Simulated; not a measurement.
Question: Li2O (anti-fluorite, Fm-3m) is relaxed with plane-wave PAW PBE. What lattice parameters of the conventional cell result?

Answer: a = 4.626 Å.

Question: Is it a metal or does it have a gap at this level?

Answer: A gap of 4.98 eV, indirect.

Measured, for comparison: gap (eV) 8.00 [temperature not stated; as given in arXiv:1807.05623] against 4.98; a (Å) 4.573 [0 K or low temperature; as given in Alok Shukla, Michael Dolg, Peter Fulde et al., The Journal of Chemical Physics (1998), arXiv:cond-mat/9803380] against 4.626. The calculation is for a static lattice.

The PBE relaxation kept the symmetry of its start.

Potentials: the later of the program's two PAW sets.
